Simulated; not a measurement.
# Mg2 (triplet): trial inputs and their diagnosis at distance Mg1–Mg2 = 2.231 Å

4 inputs are run for Mg2 (triplet) as typed; the log has to tell whether the result can be used and what must change.

Method: the settings change from run to run; program: unnamed code, Gaussian basis.

25 further runs of the same task are left out: 5 for a known fault of the program, 16 that didn't finish, 4 set aside as unsound or not needed.

## 1. The geometry

The geometry derives from a PBE0/def2-TZVP stationary point (not a proven minimum). One bond is set to the value named and the two fragments are kept rigid.

2 atoms, charge 0, spin multiplicity 3.

Atoms are counted from 1 here; the program's logs count them from 0.

Bond lengths: Mg1–Mg2 2.231 Å.

## 2. Input 1

Contents of in.yaml:

```yaml
crystal:
  periodic: [false, false, false]
  atoms:
    - {symbol: Mg, position_ang: [0.000000, 0.000000, 0.000000]}
    - {symbol: Mg, position_ang: [0.000000, 0.000000, 2.231000]}
basis:
  gaussian: {orbitals: STO-3G}
magnetization: {spin_polarized: false, initial_magnetization: 2}
correlation: {method: fic_mrcisd_q, electrons: outside_noble_gas}
```

Started as:

```sh
> dft run in.yaml --threads 1 --pin off --events-out ev --progress --plain --max-ram 2393MiB
```

What it wrote:

```text
Error: this correlation method needs an active space: name one as the reference
```

Run time: 0.03 s. Hardware: 1 thread of Arm Neoverse V1, shared host.

What is wrong: The run was refused. This method needs an active space and has none. To mend it, add an active_space block.

## 3. Input 2

Contents of in.yaml:

```yaml
crystal:
  periodic: [false, false, false]
  atoms:
    - {symbol: Mg, position_ang: [0.000000, 0.000000, 0.000000]}
    - {symbol: Mg, position_ang: [0.000000, 0.000000, 2.231000]}
basis:
  gaussian: {orbitals: pcseg-2, fitting: {mean_field: def2-universal-jkfit}}
magnetization: {spin_polarized: false, initial_magnetization: 2}
hamiltonian: {xc: pbe0}
correlation: {method: fic_mrcisd_q, electrons: valence, active_space: {window: {electrons: 4, orbitals: 4}}}
accuracy: high
scf: {lower_state_search: full}
```

Launched as before.

What it wrote:

```text
Error: invalid value for `correlation.active_space`: it starts from restricted Hartree–Fock orbitals; set hamiltonian.xc: hf without magnetization.spin_polarized
```

It took 0.03 s on 1 thread of Arm Neoverse V1, shared host.

**Diagnosis.** The run was refused. An active space is asked on a functional's orbitals. Cure: start from Hartree-Fock.

## 4. Input 3

Contents of in.yaml:

```yaml
crystal:
  periodic: [false, false, false]
  atoms:
    - {symbol: Mg, position_ang: [0.000000, 0.000000, 0.000000]}
    - {symbol: Mg, position_ang: [0.000000, 0.000000, 2.231000]}
basis:
  gaussian: {orbitals: "6-31++G**"}
magnetization: {spin_polarized: false, initial_magnetization: 2}
correlation: {method: sc_nevpt2, electrons: all, active_space: {window: {electrons: 4, orbitals: 4}, places: [1, 2]}}
```

The command is unchanged.

What it wrote:

```text
Error: invalid value for `correlation.active_space`: name one of window, places and ras
```

Wall time 0.03 s (1 thread of Arm Neoverse V1, shared host).

**Diagnosis.** The run was refused. The active space is defined twice. Fix: keep one definition.

## 5. Input 4

Contents of in.yaml:

```yaml
crystal:
  periodic: [false, false, false]
  atoms:
    - {symbol: Mg, position_ang: [0.000000, 0.000000, 0.000000]}
    - {symbol: Mg, position_ang: [0.000000, 0.000000, 2.231000]}
basis:
  gaussian: {orbitals: cc-pVTZ, point_charges: [{charge: -0.50, position_ang: [4.970, 0.130, -0.741]}]}
magnetization: {spin_polarized: false, initial_magnetization: 2}
correlation: {method: sc_nevpt2, electrons: outside_noble_gas, active_space: {window: {electrons: 4, orbitals: 4}, states: [{multiplicity: 3, irrep: 12, weights: [1]}]}}
```

The command is unchanged.

What it wrote:

```text
Functional definition: HF
  name "HF"
  cite "Fock, Z. Phys. 61, 126 (1930) doi:10.1007/BF01340294"
  parent pbe
  exchange = exact_x
  correlation = 0
the irreps are read with x along [0.000, -0.000, 1.000], y along [1.000, 0.026, -0.000] and z along [-0.026, 1.000, 0.000] of the geometry given
757 factors; integrals over basis functions are off by at most 1.8e-7 eV
mean field evaluation 1: about -10860.5077 eV, gradient 5.0e0 eV
mean field evaluation 2: about -10860.6683 eV, gradient 4.9e0 eV
mean field evaluation 4: about -10861.1006 eV, gradient 4.8e-1 eV
mean field evaluation 8: about -10861.1150 eV, gradient 1.1e-1 eV
mean field evaluation 16: about -10861.1195 eV, gradient 6.1e-4 eV
mean field evaluation 32: about -10861.0329 eV, gradient 4.9e-6 eV
mean field evaluation 64: about -10861.1037 eV, gradient 6.6e-1 eV
mean field evaluation 96: about -10861.1010 eV, gradient 5.2e-1 eV
mean field evaluation 128: about -10861.0329 eV, gradient 1.5e-6 eV
mean field evaluation 160: about -10861.0329 eV, gradient 3.0e-5 eV
mean field -10861.11950211 eV, -399.1387797714 hartree, gradient 4.6e-6 eV, S^2 2.000000; 12 other end points of the search recorded, 0 dependent functions left out
reference -10861.11950211 eV, -399.1387797714 hartree; 13, 11 occupied and 55, 57 virtual orbitals, 757 factors
Error: the irrep 12 is not accepted for these orbitals, which take A', A'', or 1 to 2
```

It took 2.9 s on 1 thread of Arm Neoverse V1, shared host.

Diagnosis: The run stopped with an error. The symmetry label isn't in the molecule's group. To mend it, name an irrep that the log lists.

## 6. How the runs ended

| input | level | ended | cause | time |
| --- | --- | --- | --- | --- |
| 1 | 'fic_mrcisd_q'/STO-3G | refused | this method needs an active space and has none | 0.03 s |
| 2 | MRCISD+Q(4,4)/pcseg-2 | refused | an active space is asked on a functional's orbitals | 0.03 s |
| 3 | NEVPT2(4,4)/6-31++G** | refused | the active space is defined twice | 0.03 s |
| 4 | NEVPT2(4,4)/cc-pVTZ | stopped by an error | the symmetry label isn't in the molecule's group | 2.9 s |

3 refused, 1 stopped by an error.
